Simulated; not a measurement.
A calculation on 1T (CdI2-type) PtS2 returned lattice constant a 3.575 Å, lattice parameter c 6.478 Å, equilibrium volume per atom 24.02 Å³/atom (the volume from an equation-of-state fit over a shallow minimum; the lattice parameters are those of the relaxed cell, at 23.89 Å³/atom).

For reference: lattice constant a 3.542 Å (measured, temperature not stated, not corrected to a static lattice; as tabulated in Björkman (2014), arXiv:1406.2436); lattice parameter c 5.036 Å (measured, temperature not stated, zero-point anharmonic expansion removed (computed with revB86b-DF2); no thermal correction; as tabulated in Björkman (2014), arXiv:1406.2436).

Question: Which level of theory produced these numbers?
(A) PBE+SOC
(B) PBE0-D4
(C) PBE-D3(BJ)
(D) PBEsol

Answer: A, PBE+SOC

The others give: PBEsol 3.572 Å, 4.765 Å, 17.55 Å³/atom; PBE-D3(BJ) 3.584 Å, 4.657 Å, 17.26 Å³/atom; PBE0-D4 3.529 Å, 4.900 Å, 17.62 Å³/atom.

Unless a cell is named, each level is at its own relaxed cell (PBE+SOC 23.89, PBE-D3(BJ) 17.26, PBE0-D4 17.62, PBEsol 17.55 Å³/atom).

Caveats: for a layered or molecular solid the relaxed cell lies over 5 % above the published volume, where the minimum can be shallow (PBE+SOC); the cell comes from a level without a dispersion term, which matters for the spacing of layers, chains or molecules (PBEsol, PBE+SOC). The program's density-functional and Hartree–Fock values are scalar-relativistic unless marked +SOC, with PAW data made under PBE.
